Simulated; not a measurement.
According to DFT-PBE+D3(BJ) with PAW potentials, Cr in the bcc (W type) structure (Im-3m) relaxes to a = 2.832 Å.

Electronic character: metallic (no gap). The magnetic state found is antiferromagnetic.

Measured, for comparison: a (Å) 2.877 [static lattice; 0 K; as given in H. Levämäki, M. P. J. Punkkinen, K. Kokko et al., Physical Review B (2014), arXiv:1402.3671] against 2.832. The calculation is for a static lattice.

Symmetry was held in the PBE+D3(BJ) relaxation, as lowered by the spin order. Spin order of the final state: antiferromagnetic, chosen from 3 collinear starts compared on coarse meshes (ties went to the first, and starts can fall back to one state), not a proven ground state. Textbook magnetic order: a spin-density-wave antiferromagnet. The pairwise dispersion correction was not fitted to metals.

Potentials: the later of the program's two PAW sets.
